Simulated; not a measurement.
Band gap of SnS (Pnma, No. 62) at several levels of theory

The reference, 1.08 eV (measured, temperature not stated, not corrected to a static lattice, compiled measured gap; kind and temperature not stated; as tabulated in Kothakonda et al. (2022), arXiv:2208.02841), is not set against levels without spin–orbit coupling.

```csv
level (code),value (eV),cell (Å³/atom)
LDA,0.59,22.71
PBE,1.08,25.66
PBEsol,0.56,23.40
PBEsol+SOC,(withheld),23.40
PBE-D4,0.76,23.76
PBE0,(withheld),25.42
```

Q: What belongs in the gaps?

A: 
- PBEsol+SOC, value (eV): 0.63 (indirect)
- PBE0, value (eV): 1.95

Computed values are for a static lattice. Spin–orbit coupling is included only where a level's name says +SOC; with heavier elements it mostly lowers gaps and can invert bands.  LDA, PBE, PBE-D4: the gap is read on the k mesh or supercell of the run alone and can be too large. PBEsol+SOC: the gap is read on the k mesh and a limited set of points on symmetry lines, at a slightly different cell shape from PBEsol's, so its small rise above PBEsol is no proof that spin–orbit coupling widens the gap. LDA: LDA has no dispersion term either, though it tends to give short spacings of layers, chains or molecules. LDA, PBE, PBEsol, PBEsol+SOC, PBE-D4, PBE0: the relaxation could not lower the start's symmetry, so the cell can be a saddle point above a distorted one. PBE, PBEsol, PBEsol+SOC, PBE0: the cell comes from a level without a dispersion term, which matters for the spacing of layers, chains or molecules. PBE-D4: a distance lies near a switch of the dispersion term, which can move the cell. Each level is taken at its own relaxed cell. Cutoffs and k meshes differ between the levels. The program's density-functional and Hartree–Fock values are scalar-relativistic unless marked +SOC, with PAW data made under PBE.
